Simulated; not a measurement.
System: ZrS₃ (P2₁/m, No. 11; cell taken from a computed entry). Method: r²SCAN (plane waves, PAW).

Numerical settings: plane-wave cutoff 560 eV, 8×10×4 k mesh (along the axes of the cell as run), Fermi–Dirac smearing 0.01 eV, scalar-relativistic PAW data made under PBE.

Cell (relaxed with PBEsol):

```yaml
crystal:
  lattice:
    - [5.07962, 0.00000, 0.01212]
    - [0.00000, 3.60120, 0.00000]
    - [-1.14412, 0.00000, 9.01799]
  atoms:
    - { symbol: Zr, position: [0.28368, 0.75000, 0.65248] }
    - { symbol: Zr, position: [0.71632, 0.25000, 0.34752] }
    - { symbol: S, position: [0.88261, 0.75000, 0.17521] }
    - { symbol: S, position: [0.11739, 0.25000, 0.82479] }
    - { symbol: S, position: [0.23791, 0.25000, 0.44545] }
    - { symbol: S, position: [0.76209, 0.75000, 0.55455] }
    - { symbol: S, position: [0.52672, 0.25000, 0.82462] }
    - { symbol: S, position: [0.47328, 0.75000, 0.17538] }
```

Task: What does this level give for the band gap, smallest direct gap on the k points sampled and direct gap at Γ?

Result: 
band gap: 1.37 eV
smallest direct gap on the k points sampled: 1.52 eV
direct gap at Γ: 1.59 eV

Measured, for comparison: band gap 1.91 eV (temperature not stated, the source names no phase, not corrected to a static lattice, measured, cited, our sources range from 1.91 to 2.00; as tabulated in Island et al. (2017), arXiv:1702.01865).

Note: cell and atoms aren't relaxed at this level (largest force component 0.20 eV/Å, pressure 3.0 GPa); this cell isn't known to be the ambient phase, and symmetry holds it in the calculation; the cell has widely spaced layers and the level no dispersion term, so their spacing and the moduli can rest on weak binding.

Spin–orbit coupling is not included.

The result took roughly 3 core-minutes.
